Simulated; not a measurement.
Zinc-blende CuCl, relaxed (plane waves) with several semilocal functionals. Each gives its own volume and its own bulk modulus:

```csv
level,V0 (Å³/atom),bulk modulus (GPa),ln V0,ln B0
PBEsol-D3(BJ),17.889,69.70,2.8842,4.2442
PBE-D4,19.032,56.99,2.9461,4.0429
PBE,19.946,48.71,2.9930,3.8859
rVV10,19.979,52.69,2.9947,3.9644
revPBE,20.902,40.24,3.0398,3.6949
BLYP,21.511,39.66,3.0686,3.6803
```

Fit a straight line to ln B0 against ln V0. What does it predict for PBE-D3(BJ), whose volume is 18.993 Å³/atom?

With x = ln V0 and y = ln B0: means 2.98773 and 3.91877; Σ(Δx Δy) = -0.06966, Σ(Δx²) = 0.02178, so the slope is -3.20. At x = 2.9441 the line gives y = 3.91877 + (-3.20) × (2.9441 − 2.98773) = 4.0584, or 57.88 GPa. The run with PBE-D3(BJ) gives 57.07 GPa, -1.4 % from the line. The rows used scatter about it by up to 7.0 %, while the largest value lies 76 % above the smallest. For comparison, PBE's own equation of state has B′ = 5.1, the slope −d ln B/d ln V at a fixed functional; the two needn't agree, since functionals also differ at one volume.

Measured: 38.1 GPa (measured, temperature not stated, not corrected to a static lattice; as tabulated in Gopakumar et al. (2017), arXiv:1612.07068).

The program's density-functional and Hartree–Fock values are scalar-relativistic unless marked +SOC, with PAW data made under PBE.

The program is a code for electronic structure.
